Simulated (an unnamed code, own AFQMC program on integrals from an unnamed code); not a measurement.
# CHN (singlet): quantum Monte Carlo beside coupled cluster at distance N1–C2 = 3.098 Å, cc-pVDZ, part 2 of 2

unnamed code, Gaussian basis, and an in-house AFQMC program on its integrals; all values are calculated; cc-pVDZ, frozen cores. The steps go on from the part before.

### Step 12. Phaseless AFQMC, first-order trial on RHF (settings varied)

It reads the integrals that the CCSD(T) run on this determinant wrote.

On the command line:

```console
$ afqmc ham --method phaseless --trial mp1 --walkers 160 --populations 1 --least-time 40 --time-step 0.0025 --steps-per-block 50 --equilibration-blocks 24 --max-blocks 480 --target-error 0.00152 --factor-cut 0.001 --seed 1095 --taylor-order 6
```

Output:

```text
orbitals 31  electrons 5 5  factors 150 of 315
reference energy -92.20115094 Eh
CCSD correlation -0.60433931 Eh in 21 cycles, weight of the determinant in the CISD state 0.3451
energy of the start -93.063972 Eh
 block  time / (1/Eh)  mean weight  energy / Eh
     1     0.125  0.9999  -92.966163
     2     0.250  0.9994  -92.882156
     3     0.375  0.9988  -92.823486
     4     0.500  0.9995  -92.822543
     5     0.625  1.0002  -92.814028
     6     0.750  0.9995  -92.795407
     7     0.875  0.9993  -92.789175
     8     1.000  0.9994  -92.763277
     9     1.125  1.0003  -92.764425
    10     1.250  0.9998  -92.768874
    13     1.625  0.9994  -92.709274
    25     3.125  1.0008  -92.743648
    37     4.625  0.9989  -92.689750
    49     6.125  0.9994  -92.668949
    61     7.625  0.9997  -92.597131
    73     9.125  1.0015  -92.617322
    85    10.625  1.0004  -92.764091
    97    12.125  0.9963  -92.628620
   109    13.625  0.9996  -92.608502
   121    15.125  1.0005  -92.727169
   133    16.625  1.0000  -92.686458
   145    18.125  0.9981  -92.840227
   157    19.625  1.0009  -92.685290
   169    21.125  1.0021  -92.791007
   181    22.625  1.0005  -92.723220
   193    24.125  0.9989  -92.676000
   205    25.625  1.0007  -92.665503
   217    27.125  0.9999  -92.734901
   229    28.625  1.0008  -92.650775
   241    30.125  1.0009  -92.630574
   253    31.625  1.0014  -92.677846
   265    33.125  0.9994  -92.851489
   277    34.625  0.9992  -92.764699
   289    36.125  1.0001  -92.698072
   301    37.625  1.0008  -92.687566
   313    39.125  0.9991  -92.655894
   325    40.625  0.9990  -92.626944
   337    42.125  0.9998  -92.606359
   349    43.625  1.0004  -92.609195
   361    45.125  1.0002  -92.601988
   373    46.625  1.0012  -92.681716
   385    48.125  0.9994  -92.608482
   397    49.625  0.9996  -92.565563
   409    51.125  1.0011  -92.675910
   421    52.625  0.9991  -92.687807
   433    54.125  1.0003  -92.545647
   445    55.625  1.0008  -92.682389
   457    57.125  0.9998  -92.643215
   469    58.625  0.9992  -92.636748
   481    60.125  0.9997  -92.668970
   493    61.625  1.0004  -92.647210
blocks merged  error / Eh  count
     1  0.002750  480
     2  0.003478  240
     4  0.004267  120
     8  0.005272  60
    16  0.006314  30
    32  0.007126  15
energy -92.677702 +/- 0.006314 Eh
```

Energy -2521.8887 ± 0.1718 eV. The run doesn't count as converged. Caveats: constraint bias not in the error; error above the target; large difference.

### Step 13. Free-projection AFQMC, CISD trial on RHF (settings varied)

It reads the integrals that the CCSD(T) run on this determinant wrote.

On the command line:

```console
$ afqmc ham --method free --trial cisd --walkers 20 --time-step 0.05 --max-blocks 30 --target-error 0.00152 --factor-cut 1e-05 --seed 2388 --times 0,2,5,8,12 --taylor-order 8
```

Output:

```text
orbitals 31  electrons 5 5  factors 199 of 315
reference energy -92.20115094 Eh
CCSD correlation -0.60437527 Eh in 21 cycles, weight of the determinant in the CISD state 0.3451
repeat  energy at the last time / Eh  error
    10  -91.383246  0.436028
    20  -92.327559  0.538352
    30  -92.360117  0.322186
time / (1/Eh)  energy / Eh  error  mean overlap
  0.00  -92.787433  0.023931  2.9016
  2.00  -92.884084  0.020244  2.6000
  5.00  -92.952327  0.034242  2.2661
  8.00  -92.925829  0.101166  2.4038
 12.00  -92.360117  0.322186  7.0911
energy -92.360117 +/- 0.322186 Eh
```

Energy -2513.2468 ± 8.7671 eV. The run doesn't count as converged. Caveats: remainder of the start not in the error; phase noise grows fast; error above the target; large difference.

### Step 14. UHF

Input file in.yaml:

```yaml
crystal:
  periodic: [false, false, false]
  atoms:
    - {symbol: N, position_ang: [0.000000, 0.000000, 0.700337]}
    - {symbol: C, position_ang: [0.000000, 0.000000, -2.397663]}
    - {symbol: H, position_ang: [0.000000, 0.000000, 1.697326]}
basis:
  gaussian: {orbitals: cc-pVDZ}
magnetization: {spin_polarized: true, initial_magnetization: 0}
hamiltonian: {xc: hf}
output: {orbitals: {seedname: orbitals}}
```

On the command line:

```console
$ dft run in.yaml --threads 1 --pin off --events-out ev --progress --plain --max-ram 1382MiB
```

Output:

```text
Functional definition: HF
  name "HF"
  cite "Fock, Z. Phys. 61, 126 (1930) doi:10.1007/BF01340294"
  parent pbe
  exchange = exact_x
  correlation = 0
315 factors; integrals over basis functions are off by at most 1.5e-3 eV
mean field evaluation 1: about -2480.3592 eV, gradient 4.6e1 eV
mean field evaluation 2: about -2480.3595 eV, gradient 4.6e1 eV
mean field evaluation 4: about -2411.3200 eV, gradient 1.1e2 eV
mean field evaluation 8: about -2505.9764 eV, gradient 5.8e0 eV
mean field evaluation 16: about -2515.8762 eV, gradient 9.6e-5 eV
mean field evaluation 32: about -2519.7161 eV, gradient 3.5e-5 eV
mean field evaluation 64: about -2511.6659 eV, gradient 1.8e1 eV
mean field evaluation 96: about -2520.3341 eV, gradient 9.4e0 eV
mean field evaluation 128: about -2519.4604 eV, gradient 3.7e0 eV
mean field evaluation 160: about -2447.2449 eV, gradient 8.4e1 eV
mean field -2521.27741868 eV, -92.6552361532 hartree, gradient 8.0e-6 eV, S^2 2.019977; 9 other end points of the search recorded, 0 dependent functions left out
reference -2521.27741868 eV, -92.6552361532 hartree; 7, 7 occupied and 26, 26 virtual orbitals, 315 factors
Total energy: -2521.27741868 eV, -92.6552361532 hartree
```

It took 0.54 s on 1 thread of Intel Xeon Platinum 8488C (Sapphire Rapids), shared host.

From the report: ⟨S²⟩ of the determinant 2.020 (pure singlet: 0.00). The determinant is far from a pure spin state, so its energy mixes those of several spin states (harmless only where they are near-degenerate, as at dissociation).

### Step 15. CCSD(T) on UHF

Edit in.yaml of step 14 so:

```diff
@@ -9,3 +9,2 @@
 magnetization: {spin_polarized: true, initial_magnetization: 0}
-hamiltonian: {xc: hf}
-output: {orbitals: {seedname: orbitals}}
+correlation: {method: ccsd_t, electrons: outside_noble_gas, hamiltonian_folder: ham}
```

Launched as before.

Output, cut to the lines that bear on the results:

```text
Functional definition: HF
  name "HF"
  cite "Fock, Z. Phys. 61, 126 (1930) doi:10.1007/BF01340294"
  parent pbe
[...]
315 factors; integrals over basis functions are off by at most 1.5e-3 eV
[...]
mean field -2521.27741868 eV, -92.6552361532 hartree, gradient 8.0e-6 eV, S^2 2.019977; 20 other end points of the search recorded, 0 dependent functions left out
determinant -2521.27741868 eV, -92.6552361532 hartree, with singles and doubles -2526.59786845 eV, -92.8507590760 hartree
determinant -2521.11001547 eV, -92.6490841988 hartree, with singles and doubles -2526.44119768 eV, -92.8450015315 hartree
determinant -2519.71607287 eV, -92.5978577532 hartree, with singles and doubles -2525.47729890 eV, -92.8095789047 hartree
determinant -2519.70900818 eV, -92.5975981306 hartree, with singles and doubles -2525.47465770 eV, -92.8094818421 hartree
[...]
determinant -2515.87622163 eV, -92.4567458229 hartree, with singles and doubles -2522.59928592 eV, -92.7038138783 hartree
determinant -2521.27741868 eV, -92.6552361532 hartree, with singles and doubles -2526.59809467 eV, -92.8507673896 hartree
determinant -2521.11001547 eV, -92.6490841988 hartree, with singles and doubles -2526.44128324 eV, -92.8450046756 hartree
determinant -2508.92113042 eV, -92.2011509351 hartree, with singles and doubles -2521.77631700 eV, -92.6735703284 hartree
2 core orbitals not correlated: weight in the atoms' cores, before any rotation towards them, 1.000 or more for the frozen orbitals, at most 0.000 for the correlated occupied ones
reference -2521.27741868 eV, -92.6552361532 hartree; 5, 5 occupied and 26, 26 virtual orbitals, 315 factors
second order -4.22858728 eV of doubles, -0.00000000 eV of singles
cycle   1  -5.32067570 eV  change    2.9e-7 eV  update   2.4e-6
perturbative correction -0.06788449 eV, -0.0024947091 hartree
Total energy: -2526.66597887 eV, -92.8532620879 hartree
```

Run time: 3.3 s. Hardware: 1 thread of Intel Xeon Platinum 8488C (Sapphire Rapids), shared host.

From the report: ⟨S²⟩ of the determinant 2.020 (pure singlet: 0.00); correlation -5.3886 eV; T1 0.008; largest double amplitude 0.11. The determinant is far from a pure spin state, so its energy mixes those of several spin states (harmless only where they are near-degenerate, as at dissociation).

This run also writes the integrals to the folder ham.

### Step 16. CCSDT(Q) on UHF

Edit in.yaml of step 15 so:

```diff
@@ -9,2 +9,2 @@
 magnetization: {spin_polarized: true, initial_magnetization: 0}
-correlation: {method: ccsd_t, electrons: outside_noble_gas, hamiltonian_folder: ham}
+correlation: {method: ccsdt_q, electrons: outside_noble_gas}
```

Launched as before.

Output, cut to the lines that bear on the results:

```text
Functional definition: HF
  name "HF"
  cite "Fock, Z. Phys. 61, 126 (1930) doi:10.1007/BF01340294"
  parent pbe
[...]
557 factors; integrals over basis functions are off by at most 1.9e-7 eV
[...]
mean field -2521.27743667 eV, -92.6552368145 hartree, gradient 8.0e-6 eV, S^2 2.019977; 20 other end points of the search recorded, 0 dependent functions left out
determinant -2521.27743667 eV, -92.6552368145 hartree, with singles and doubles -2526.59789073 eV, -92.8507598948 hartree
determinant -2521.11004613 eV, -92.6490853255 hartree, with singles and doubles -2526.44123024 eV, -92.8450027280 hartree
determinant -2519.71611330 eV, -92.5978592387 hartree, with singles and doubles -2525.47734416 eV, -92.8095805677 hartree
determinant -2519.70905604 eV, -92.5975998895 hartree, with singles and doubles -2525.47470460 eV, -92.8094835659 hartree
[...]
determinant -2515.87626468 eV, -92.4567474046 hartree, with singles and doubles -2522.59932714 eV, -92.7038153931 hartree
determinant -2521.27743667 eV, -92.6552368145 hartree, with singles and doubles -2526.59811682 eV, -92.8507682034 hartree
determinant -2521.11004613 eV, -92.6490853255 hartree, with singles and doubles -2526.44131592 eV, -92.8450058766 hartree
determinant -2508.92120041 eV, -92.2011535072 hartree, with singles and doubles -2521.77571907 eV, -92.6735483549 hartree
2 core orbitals not correlated: weight in the atoms' cores, before any rotation towards them, 1.000 or more for the frozen orbitals, at most 0.000 for the correlated occupied ones
reference -2521.27743667 eV, -92.6552368145 hartree; 5, 5 occupied and 26, 26 virtual orbitals, 557 factors
second order -4.22859763 eV of doubles, -0.00000000 eV of singles
cycle   1  -5.00084408 eV  change   -7.7e-1 eV  update   6.0e-2
[...]
cycle  52  -5.40543502 eV  change   -3.0e-7 eV  update   7.1e-7
perturbative correction -0.00377049 eV, -0.0001385629 hartree
Total energy: -2526.68664218 eV, -92.8540214503 hartree
```

Wall time 14 s (1 thread of Intel Xeon Platinum 8488C (Sapphire Rapids), shared host).

From the report: ⟨S²⟩ of the determinant 2.020 (pure singlet: 0.00); correlation -5.4092 eV; T1 0.008; largest double amplitude 0.12. The determinant is far from a pure spin state, so its energy mixes those of several spin states (harmless only where they are near-degenerate, as at dissociation).

### Step 17. Phaseless AFQMC, CISD trial on UHF

It reads the integrals that the CCSD(T) run on this determinant wrote.

On the command line:

```console
$ afqmc ham --method phaseless --trial cisd --walkers 60 --populations 1 --least-time 40 --time-step 0.005 --steps-per-block 50 --equilibration-blocks 40 --max-blocks 300 --target-error 0.00076 --factor-cut 1e-05 --start spin_pure --seed 6785 --release-times 0.24,0.51,0.99,1.62,2.4 --release-step 0.03 --release-every 4 --taylor-order 6
```

Output:

```text
orbitals 31  electrons 5 5  factors 199 of 315
reference energy -92.65523615 Eh
CCSD correlation -0.19553131 Eh in 18 cycles, weight of the determinant in the CISD state 0.9157
energy of the start -92.848052 Eh
 block  time / (1/Eh)  mean weight  energy / Eh
     1     0.250  0.9999  -92.847599
     2     0.500  1.0030  -92.850115
     3     0.750  0.9996  -92.850103
     4     1.000  0.9979  -92.851750
     5     1.250  0.9973  -92.855341
     6     1.500  1.0002  -92.856304
     7     1.750  0.9983  -92.855217
     8     2.000  0.9998  -92.852794
     9     2.250  1.0008  -92.853069
    10     2.500  1.0005  -92.853529
    11     2.750  1.0017  -92.851872
    16     4.000  0.9973  -92.851217
    21     5.250  0.9999  -92.853749
    26     6.500  0.9980  -92.856946
    31     7.750  1.0009  -92.853940
    36     9.000  1.0001  -92.853978
    41    10.250  0.9979  -92.852144
    46    11.500  1.0018  -92.854216
    51    12.750  0.9965  -92.851871
    56    14.000  0.9967  -92.851477
    61    15.250  0.9985  -92.855318
    66    16.500  1.0005  -92.852478
    71    17.750  1.0008  -92.854002
    76    19.000  1.0000  -92.853418
    81    20.250  0.9981  -92.852879
    86    21.500  0.9986  -92.857175
    91    22.750  1.0019  -92.851209
    96    24.000  1.0007  -92.858569
   101    25.250  1.0021  -92.852548
   106    26.500  0.9998  -92.859562
   111    27.750  0.9998  -92.859190
   116    29.000  1.0003  -92.852959
   121    30.250  1.0011  -92.852454
   126    31.500  1.0002  -92.855707
   131    32.750  1.0029  -92.850971
   136    34.000  0.9983  -92.851875
   141    35.250  1.0003  -92.853945
   146    36.500  0.9995  -92.851945
   151    37.750  1.0033  -92.856555
   156    39.000  0.9999  -92.856184
   161    40.250  0.9995  -92.853514
   166    41.500  1.0047  -92.852330
   171    42.750  0.9998  -92.853308
   176    44.000  0.9980  -92.858060
   181    45.250  0.9996  -92.853706
   186    46.500  1.0015  -92.852995
   191    47.750  0.9993  -92.851838
   196    49.000  1.0020  -92.851422
blocks merged  error / Eh  count
     1  0.000183  160
     2  0.000213  80
     4  0.000234  40
     8  0.000249  20
    16  0.000186  10
released: time / (1/Eh)  energy / Eh  error  mean overlap
  0.24  -92.854003  0.000333  1.0053
  0.51  -92.853938  0.000309  0.9993
  0.99  -92.853642  0.000370  0.9951
  1.62  -92.854283  0.000410  0.9994
  2.40  -92.854941  0.000551  1.0323
energy -92.853857 +/- 0.000249 Eh
```

Energy -2526.6822 ± 0.0068 eV. Caveats: constraint bias not in the error.

### Step 18. Phaseless AFQMC, single-determinant trial on UHF (settings varied)

It reads the integrals that the CCSD(T) run on this determinant wrote.

On the command line:

```console
$ afqmc ham --method phaseless --trial hf --walkers 80 --populations 1 --least-time 40 --time-step 0.005 --steps-per-block 25 --equilibration-blocks 80 --max-blocks 320 --target-error 0.00152 --factor-cut 1e-05 --start spin_pure --seed 1655 --taylor-order 8
```

Output:

```text
orbitals 31  electrons 5 5  factors 199 of 315
reference energy -92.65523615 Eh
CCSD correlation -0.19553131 Eh in 18 cycles, weight of the determinant in the CISD state 0.9157
energy of the start -92.655870 Eh
 block  time / (1/Eh)  mean weight  energy / Eh
     1     0.125  1.0000  -92.703597
     2     0.250  1.0009  -92.737925
     3     0.375  1.0021  -92.771960
     4     0.500  0.9995  -92.794311
     5     0.625  1.0008  -92.807108
     6     0.750  1.0028  -92.816645
     7     0.875  1.0014  -92.814770
     8     1.000  0.9995  -92.807974
     9     1.125  1.0001  -92.808118
    10     1.250  0.9998  -92.824164
    11     1.375  0.9998  -92.826117
    21     2.625  0.9995  -92.850334
    31     3.875  1.0005  -92.841665
    41     5.125  0.9980  -92.845063
    51     6.375  1.0017  -92.838781
    61     7.625  0.9980  -92.880648
    71     8.875  0.9982  -92.860814
    81    10.125  1.0002  -92.858021
    91    11.375  0.9986  -92.861118
   101    12.625  0.9993  -92.842918
   111    13.875  1.0000  -92.860158
   121    15.125  1.0017  -92.880632
   131    16.375  0.9993  -92.853112
   141    17.625  1.0010  -92.857657
   151    18.875  1.0013  -92.858553
   161    20.125  0.9987  -92.862801
   171    21.375  0.9998  -92.828451
   181    22.625  1.0003  -92.866240
   191    23.875  0.9991  -92.834131
   201    25.125  1.0018  -92.859719
   211    26.375  1.0001  -92.850857
   221    27.625  1.0006  -92.840552
   231    28.875  1.0003  -92.848973
   241    30.125  0.9990  -92.825906
   251    31.375  1.0021  -92.865854
   261    32.625  0.9989  -92.836180
   271    33.875  1.0006  -92.835904
   281    35.125  1.0019  -92.888479
   291    36.375  1.0021  -92.876095
   301    37.625  1.0015  -92.821879
   311    38.875  1.0036  -92.861860
   321    40.125  1.0008  -92.821929
   331    41.375  0.9970  -92.863593
   341    42.625  0.9993  -92.870435
   351    43.875  0.9992  -92.838263
   361    45.125  1.0024  -92.846008
   371    46.375  0.9999  -92.880199
   381    47.625  0.9974  -92.840692
   391    48.875  1.0010  -92.824947
blocks merged  error / Eh  count
     1  0.001121  320
     2  0.001473  160
     4  0.001901  80
     8  0.002334  40
    16  0.002398  20
    32  0.002380  10
energy -92.849568 +/- 0.002398 Eh
```

Energy -2526.5654 ± 0.0653 eV. Caveats: constraint bias not in the error; error above the target.

### Step 19. Free-projection AFQMC, CISD trial on UHF (settings varied)

It reads the integrals that the CCSD(T) run on this determinant wrote.

On the command line:

```console
$ afqmc ham --method free --trial cisd --walkers 20 --time-step 0.05 --max-blocks 30 --target-error 0.00152 --factor-cut 1e-05 --seed 2388 --times 0,2,5,8,12 --taylor-order 8
```

Output:

```text
orbitals 31  electrons 5 5  factors 199 of 315
reference energy -92.65523615 Eh
CCSD correlation -0.19553131 Eh in 18 cycles, weight of the determinant in the CISD state 0.9157
repeat  energy at the last time / Eh  error
    10  -92.862520  0.003630
    20  -92.856827  0.002784
    30  -92.856896  0.002727
time / (1/Eh)  energy / Eh  error  mean overlap
  0.00  -92.850481  0.000268  1.0912
  2.00  -92.853744  0.000564  1.0544
  5.00  -92.851926  0.001004  1.2031
  8.00  -92.852062  0.002651  1.0792
 12.00  -92.856896  0.002727  0.8275
energy -92.856896 +/- 0.002727 Eh
```

Energy -2526.7649 ± 0.0742 eV. The run doesn't count as converged. Caveats: remainder of the start not in the error; start is not spin pure; phase noise grows fast; error above the target.

### Step 20. AFQMC on the ladder

On the UHF determinant, counted from CCSDT(Q) (a yardstick, not exact):

| level | energy (eV) | from CCSDT(Q) (kJ/mol) | statistical error (kJ/mol) |
| --- | --- | --- | --- |
| HF | -2521.2774 | +521.9 |  |
| MP2 | -2525.5060 | +113.9 |  |
| CCSD | -2526.5981 | +8.5 |  |
| CCSD(T) | -2526.6660 | +2.0 |  |
| CCSDT(Q) | -2526.6866 | 0.0 |  |
| Phaseless AFQMC, CISD trial, step 0.005, 60 walkers | -2526.6822 | +0.4 | 0.7 |
| Phaseless AFQMC, single-determinant trial, step 0.005, 80 walkers | -2526.5654 | +11.7 | 6.3 |

The functionals' totals stand on their own zeros and serve differences with other points: PBE -2529.068 eV; r2SCAN -2531.310 eV; PBE0 -2529.624 eV; B3LYP -2532.766 eV; wB97M-V -2531.767 eV; B2PLYP -2530.390 eV.

### Step 21. Outcome

This closing draws on all 2 parts.

| quantity | value |
| --- | --- |
| CCSD(T) on UHF from CCSDT(Q) | +2.0 kJ/mol |
| Phaseless AFQMC, CISD trial on UHF from CCSDT(Q) | +0.4 ± 0.7 kJ/mol |

On UHF the phaseless walk with the CISD trial lies +0.4 kJ/mol from CCSDT(Q), within three error bars. Error bars are statistical and leave out the constraint, the time step and what remains of the start.
